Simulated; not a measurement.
# AlNH (sextet): correlated methods under varied settings, part 2 of 2

Gaussian basis; the settings change from run to run. The steps go on from the part before.

## 7. NEVPT4(SD)(5,7)/6-31G

Contents of in.yaml:

```yaml
crystal:
  periodic: [false, false, false]
  atoms:
    - {symbol: Al, position_ang: [0.000000, -0.104664, 0.617425]}
    - {symbol: N, position_ang: [0.000000, 0.107524, -1.289743]}
    - {symbol: H, position_ang: [0.000000, 1.307572, 1.394905]}
basis:
  gaussian: {orbitals: 6-31G}
magnetization: {spin_polarized: false, initial_magnetization: 5}
correlation: {method: fic_nevpt4_sd, electrons: outside_noble_gas, active_space: {window: {electrons: 5, orbitals: 7}}}
scf: {lower_state_search: full}
```

Launch:

```sh
$ dft run in.yaml --threads 1 --pin off --events-out ev --progress --plain --max-ram 2393MiB
```

Output:

```text
Functional definition: HF
  name "HF"
  cite "Fock, Z. Phys. 61, 126 (1930) doi:10.1007/BF01340294"
  parent pbe
  exchange = exact_x
  correlation = 0
302 factors; integrals over basis functions are off by at most 1.5e-4 eV
mean field evaluation 1: about -8071.6358 eV, gradient 1.3e1 eV
mean field evaluation 2: about -8071.6999 eV, gradient 1.3e1 eV
mean field evaluation 4: about -8073.4262 eV, gradient 3.4e0 eV
mean field evaluation 8: about -8073.6749 eV, gradient 7.4e-1 eV
mean field evaluation 16: about -8073.6804 eV, gradient 1.3e-6 eV
mean field evaluation 32: about -8019.4160 eV, gradient 1.1e2 eV
mean field evaluation 64: about -8073.6786 eV, gradient 1.2e-1 eV
mean field evaluation 96: about -8070.7170 eV, gradient 5.5e0 eV
mean field evaluation 128: about -8071.2989 eV, gradient 2.8e-1 eV
mean field evaluation 160: about -8071.3011 eV, gradient 1.1e-2 eV
mean field -8073.68037056 eV, -296.7022810809 hartree, gradient 1.4e-6 eV, S^2 8.750000; 5 other end points of the search recorded, 0 dependent functions left out
reference -8073.68037056 eV, -296.7022810809 hartree; 13, 8 occupied and 11, 16 virtual orbitals, 302 factors
state -8073.78374400 eV, -296.7060799850 hartree
state -8073.78374400 eV, -296.7060799850 hartree; corrected -8075.52150049 eV, -296.7699413578 hartree
Total energy: -8075.52150049 eV, -296.7699413578 hartree
```

It took 0.9 s on 1 thread of Arm Neoverse V2, shared host.

From the report: 11 determinants; active occupations 1.00, 1.00, 1.00, 1.00, 1.00, 0.00, 0.00.

## 8. CASSCF(9,8)/6-31G

Contents of in.yaml:

```yaml
crystal:
  periodic: [false, false, false]
  atoms:
    - {symbol: Al, position_ang: [0.000000, -0.104664, 0.617425]}
    - {symbol: N, position_ang: [0.000000, 0.107524, -1.289743]}
    - {symbol: H, position_ang: [0.000000, 1.307572, 1.394905]}
basis:
  gaussian: {orbitals: 6-31G, point_charges: [{charge: -1.00, position_ang: [3.177, 0.996, -0.133]}]}
magnetization: {spin_polarized: false, initial_magnetization: 5}
hamiltonian: {pseudopotentials: {relativity: scalar}}
correlation: {active_space: {window: {electrons: 9, orbitals: 8}}}
accuracy: high
scf: {lower_state_search: off}
output: {forces: true}
```

Same command.

Output:

```text
Functional definition: HF
  name "HF"
  cite "Fock, Z. Phys. 61, 126 (1930) doi:10.1007/BF01340294"
  parent pbe
  exchange = exact_x
  correlation = 0
these checks for a lower state are left out or cut short: stability, starts, cluster_reference, orbital_swaps, neighbouring_geometries, increment
544 factors; integrals over basis functions are off by at most 2.3e-9 eV
mean field evaluation 1: about -8083.3243 eV, gradient 1.3e1 eV
mean field evaluation 2: about -8083.4278 eV, gradient 1.3e1 eV
mean field evaluation 4: about -8085.1645 eV, gradient 3.4e0 eV
mean field evaluation 8: about -8085.4147 eV, gradient 8.2e-1 eV
mean field evaluation 16: about -8085.4220 eV, gradient 3.0e-8 eV
mean field -8085.42197452 eV, -297.1337770678 hartree, gradient 4.0e-8 eV, S^2 8.750000; 0 other end points of the search recorded, 0 dependent functions left out
reference -8085.42197452 eV, -297.1337770678 hartree; 13, 8 occupied and 11, 16 virtual orbitals, 544 factors
state -8085.69968251 eV, -297.1439826482 hartree
the calculation of the forces begins
Total energy: -8085.69968251 eV, -297.1439826482 hartree
Relativity: scalar
Atom 0 at     0.000000    -0.104664     0.617425 Å, force    -0.262863    -0.875464     5.074075 eV/Å
Atom 1 at     0.000000     0.107524    -1.289743 Å, force     0.592303     0.954330    -4.426333 eV/Å
Atom 2 at     0.000000     1.307572     1.394905 Å, force     0.008626    -0.005137    -0.374144 eV/Å
Dipole moment:     0.435030    -0.016821    -0.749792 e Å
Checks for a lower state left out: stability, starts, cluster_reference, orbital_swaps, neighbouring_geometries, increment
```

Wall time 0.6 s (1 thread of Arm Neoverse V2, shared host).

From the report: 224 determinants; active occupations 2.00, 1.99, 1.00, 1.00, 1.00, 1.00, 1.00, 0.01.

## 9. CCSD on ROHF/def2-SVPD

Contents of in.yaml:

```yaml
crystal:
  periodic: [false, false, false]
  atoms:
    - {symbol: Al, position_ang: [0.000000, -0.104664, 0.617425]}
    - {symbol: N, position_ang: [0.000000, 0.107524, -1.289743]}
    - {symbol: H, position_ang: [0.000000, 1.307572, 1.394905]}
basis:
  gaussian: {orbitals: def2-SVPD}
magnetization: {spin_polarized: false, initial_magnetization: 5}
correlation: {method: ccsd, electrons: outside_noble_gas}
output: {forces: true}
```

Launched as before.

Output:

```text
Functional definition: HF
  name "HF"
  cite "Fock, Z. Phys. 61, 126 (1930) doi:10.1007/BF01340294"
  parent pbe
  exchange = exact_x
  correlation = 0
485 factors; integrals over basis functions are off by at most 1.1e-3 eV
mean field evaluation 1: about -8068.8735 eV, gradient 1.4e1 eV
mean field evaluation 2: about -8068.8948 eV, gradient 1.4e1 eV
mean field evaluation 4: about -8070.7419 eV, gradient 3.8e0 eV
mean field evaluation 8: about -8071.1796 eV, gradient 6.9e-1 eV
mean field evaluation 16: about -8071.2109 eV, gradient 3.5e-5 eV
mean field evaluation 32: about -8060.4046 eV, gradient 3.0e1 eV
mean field evaluation 64: about -8065.2849 eV, gradient 1.5e-2 eV
mean field evaluation 96: about -8064.9344 eV, gradient 2.5e0 eV
mean field evaluation 128: about -8068.8413 eV, gradient 6.9e-4 eV
mean field -8071.21089241 eV, -296.6115294327 hartree, gradient 1.9e-6 eV, S^2 8.750000; 1 other end points of the search recorded, 0 dependent functions left out
mean field evaluation 160: about -8071.3386 eV, gradient 1.5e-4 eV
determinant -8071.21089241 eV, -296.6115294327 hartree, with singles and doubles -8075.33843509 eV, -296.7632138285 hartree
determinant -8068.84128260 eV, -296.5244478785 hartree, with singles and doubles -8073.17358454 eV, -296.6836570381 hartree
6 core orbitals not correlated: weight in the atoms' cores, before any rotation towards them, 1.000 or more for the frozen orbitals, at most 0.000 for the correlated occupied ones
reference -8071.21089241 eV, -296.6115294327 hartree; 7, 2 occupied and 39, 44 virtual orbitals, 485 factors
second order -3.17591620 eV of doubles, -0.07729507 eV of singles
cycle   1  -4.13370413 eV  change   -2.0e-1 eV  update   2.5e-2
cycle   2  -4.15207245 eV  change   -1.8e-2 eV  update   1.1e-2
cycle   3  -4.16340952 eV  change   -1.1e-2 eV  update   5.1e-3
cycle   4  -4.16795882 eV  change   -4.5e-3 eV  update   3.3e-3
cycle   5  -4.17206368 eV  change   -4.1e-3 eV  update   2.1e-3
cycle   6  -4.17409519 eV  change   -2.0e-3 eV  update   1.1e-3
cycle   7  -4.17473830 eV  change   -6.4e-4 eV  update   3.9e-4
cycle   8  -4.17478277 eV  change   -4.4e-5 eV  update   1.4e-4
cycle   9  -4.17484255 eV  change   -6.0e-5 eV  update   6.6e-5
cycle  10  -4.17481453 eV  change    2.8e-5 eV  update   2.9e-5
cycle  11  -4.17481878 eV  change   -4.3e-6 eV  update   1.4e-5
cycle  12  -4.17481600 eV  change    2.8e-6 eV  update   7.3e-6
cycle  13  -4.17481527 eV  change    7.4e-7 eV  update   3.6e-6
cycle  14  -4.17481463 eV  change    6.4e-7 eV  update   1.6e-6
cycle  15  -4.17481396 eV  change    6.7e-7 eV  update   6.3e-7
the calculation of the forces begins
Total energy: -8075.38570637 eV, -296.7649510160 hartree
Atom 0 at     0.000000    -0.104664     0.617425 Å, force     0.000000    -1.158643     4.155646 eV/Å
Atom 1 at     0.000000     0.107524    -1.289743 Å, force    -0.000000     0.852823    -3.733223 eV/Å
Atom 2 at     0.000000     1.307572     1.394905 Å, force     0.000000     0.305820    -0.422423 eV/Å
Dipole moment:     0.000000     0.071219    -0.619360 e Å
```

Run time: 3.2 s. Hardware: 1 thread of Arm Neoverse V2, shared host.

From the report: correlation -4.1748 eV; T1 0.050; largest double amplitude 0.04.

## 10. CCSD on UHF/aug-cc-pVDZ

Contents of in.yaml:

```yaml
crystal:
  periodic: [false, false, false]
  atoms:
    - {symbol: Al, position_ang: [0.000000, -0.104664, 0.617425]}
    - {symbol: N, position_ang: [0.000000, 0.107524, -1.289743]}
    - {symbol: H, position_ang: [0.000000, 1.307572, 1.394905]}
basis:
  gaussian: {orbitals: aug-cc-pVDZ, fitting: {mean_field: def2-universal-jkfit}}
magnetization: {spin_polarized: true, initial_magnetization: 5}
correlation: {method: ccsd, electrons: valence}
accuracy: high
output: {forces: true}
```

Same command.

Output:

```text
Functional definition: HF
  name "HF"
  cite "Fock, Z. Phys. 61, 126 (1930) doi:10.1007/BF01340294"
  parent pbe
  exchange = exact_x
  correlation = 0
223 factors; integrals over basis functions are off by at most 4.2e-1 eV
mean field evaluation 1: about -8073.7674 eV, gradient 8.5e0 eV
mean field evaluation 2: about -8074.6260 eV, gradient 3.1e0 eV
mean field evaluation 4: about -8074.8808 eV, gradient 8.5e-1 eV
mean field evaluation 8: about -8074.9321 eV, gradient 1.9e-6 eV
mean field evaluation 16: about -8074.9321 eV, gradient 8.1e-9 eV
mean field evaluation 32: about -8072.4695 eV, gradient 6.5e0 eV
mean field evaluation 64: about -8071.8104 eV, gradient 1.3e-2 eV
mean field -8074.93207742 eV, -296.7482804596 hartree, gradient 8.1e-9 eV, S^2 8.762351; 2 other end points of the search recorded, 0 dependent functions left out
determinant -8074.93207742 eV, -296.7482804596 hartree, with singles and doubles -8078.97199837 eV, -296.8967448163 hartree
determinant -8072.81419333 eV, -296.6704496548 hartree, with singles and doubles -8077.03439515 eV, -296.8255392112 hartree
determinant -8071.81041020 eV, -296.6335613053 hartree, with singles and doubles -8075.76566511 eV, -296.7789142422 hartree
6 core orbitals not correlated: weight in the atoms' cores, before any rotation towards them, 1.000 or more for the frozen orbitals, at most 0.000 for the correlated occupied ones
reference -8074.93207742 eV, -296.7482804596 hartree; 7, 2 occupied and 46, 51 virtual orbitals, 223 factors
second order -3.17022845 eV of doubles, -0.00000000 eV of singles
cycle   1  -4.05394650 eV  change   -2.3e-1 eV  update   2.5e-2
cycle   2  -4.07395377 eV  change   -2.0e-2 eV  update   1.0e-2
cycle   3  -4.08549687 eV  change   -1.2e-2 eV  update   5.2e-3
cycle   4  -4.08968819 eV  change   -4.2e-3 eV  update   3.3e-3
cycle   5  -4.09325241 eV  change   -3.6e-3 eV  update   2.0e-3
cycle   6  -4.09506512 eV  change   -1.8e-3 eV  update   9.6e-4
cycle   7  -4.09536412 eV  change   -3.0e-4 eV  update   3.2e-4
cycle   8  -4.09548822 eV  change   -1.2e-4 eV  update   1.3e-4
cycle   9  -4.09550481 eV  change   -1.7e-5 eV  update   4.8e-5
cycle  10  -4.09549626 eV  change    8.6e-6 eV  update   2.1e-5
cycle  11  -4.09549991 eV  change   -3.6e-6 eV  update   1.1e-5
cycle  12  -4.09549835 eV  change    1.6e-6 eV  update   5.2e-6
cycle  13  -4.09549770 eV  change    6.5e-7 eV  update   2.6e-6
cycle  14  -4.09549717 eV  change    5.4e-7 eV  update   1.2e-6
cycle  15  -4.09549663 eV  change    5.4e-7 eV  update   5.0e-7
cycle  16  -4.09549655 eV  change    7.3e-8 eV  update   2.3e-7
cycle  17  -4.09549654 eV  change    1.3e-8 eV  update   1.1e-7
cycle  18  -4.09549659 eV  change   -5.3e-8 eV  update   5.5e-8
cycle  19  -4.09549658 eV  change    1.2e-8 eV  update   3.2e-8
cycle  20  -4.09549657 eV  change    1.6e-8 eV  update   4.5e-8
cycle  21  -4.09549657 eV  change   -4.9e-9 eV  update   1.8e-8
cycle  22  -4.09549658 eV  change   -4.4e-9 eV  update   7.3e-9
cycle  23  -4.09549658 eV  change   -2.0e-9 eV  update   3.2e-9
cycle  24  -4.09549658 eV  change  -5.7e-10 eV  update   1.1e-9
cycle  25  -4.09549658 eV  change  -3.8e-10 eV  update  4.7e-10
the calculation of the forces begins
Total energy: -8079.02757400 eV, -296.8987871828 hartree
Atom 0 at     0.000000    -0.104664     0.617425 Å, force     0.000000    -1.348254     4.340069 eV/Å
Atom 1 at     0.000000     0.107524    -1.289743 Å, force     0.000000     0.882592    -4.006501 eV/Å
Atom 2 at     0.000000     1.307572     1.394905 Å, force    -0.000000     0.465662    -0.333568 eV/Å
Dipole moment:     0.000000     0.081337    -0.590157 e Å
```

Run time: 4.5 s. Hardware: 1 thread of Arm Neoverse V2, shared host.

From the report: ⟨S²⟩ of the determinant 8.762 (pure sextet: 8.75); correlation -4.0955 eV; T1 0.042; largest double amplitude 0.04.

## 11. All runs side by side

Where basis and cores are those of an earlier FCI/6-31G run (-8075.6961 eV), and the state is the same kind, the miss against it is given. † marks a result that the program doubts.

| level | correlated | functions | energy (eV) | from FCI (meV) | time |
| --- | --- | --- | --- | --- | --- |
| HF/6-31G |  | 24 | -8073.6806 | 2015.5 | 0.36 s |
| NEVPT2(9,7)/6-31G | outside noble gas | 24 | -8074.8887 | 807.3 | 0.48 s |
| BCCD(T) on ROHF/6-31G (beside a point charge) | all | 24 | -8075.7160 |  | 1.9 s |
| MRCISD+Q(9,7)/6-31G | outside noble gas | 24 | -8075.6032 | 92.9 | 0.6 s |
| NEVPT2(5,6)/def2-mTZVP † | outside noble gas | 44 | -8078.1034 |  | 0.72 s |
| NEVPT4(SD)(5,7)/6-31G | outside noble gas | 24 | -8075.5215 | 174.6 | 0.9 s |
| CASSCF(9,8)/6-31G (beside a point charge, relativity set) |  | 24 | -8085.6997 |  | 0.6 s |
| CCSD on ROHF/def2-SVPD | outside noble gas | 52 | -8075.3857 |  | 3.2 s |
| CCSD on UHF/aug-cc-pVDZ | valence | 59 | -8079.0276 |  | 4.5 s |

## 12. Summary of results

The summary covers parts 1 to 2.

| quantity | value |
| --- | --- |
| runs | 9 |
| quickest | HF/6-31G, 0.36 s |
| slowest | CCSD on UHF/aug-cc-pVDZ, 4.5 s |

**Reading.** Total energies in different bases, with other cores or another treatment of relativity can't be set against each other. CCSD on UHF/aug-cc-pVDZ took 13 times as long as HF/6-31G; the jobs differ in more than the method. Among the correlated runs with a miss given, it spans +93 to +807 meV. Hartree-Fock, CASSCF and CASCI lack dynamic correlation by design.
